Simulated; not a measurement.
Task: SnO2 (rutile, space group No. 136) is relaxed with PBE in a plane-wave PAW code. What lattice parameters of the conventional cell result?

Result: a = 4.828 Å, c = 3.238 Å.

Task: Give the free coordinates with the occupied sites.

Result: In one choice of origin and axes:

| atom | site | symmetry | x | y | z |
|---|---|---|---|---|---|
| Sn | 2a | m.mm | 0.0000 | 0.0000 | 0.0000 |
| O | 4f | m.2m | 0.3066 | 0.3066 | 0.0000 |

Task: Is it a metal or does it have a gap at this level?

Result: A gap of 0.68 eV, direct.

Measured, for comparison: a (Å) 4.737 [room temperature; as given in Zenji Hiroi, Progress in Solid State Chemistry (2015), arXiv:1503.02262] against 4.828; c (Å) 3.186 [room temperature; as given in Zenji Hiroi, Progress in Solid State Chemistry (2015), arXiv:1503.02262] against 3.238. The calculation is for a static lattice.

Space group P4_2/mnm (rutile). Symmetry was held in the PBE relaxation. Scalar-relativistic: spin–orbit coupling is off unless named, which matters more the heavier the elements.

Potentials: the later of the program's two PAW sets.
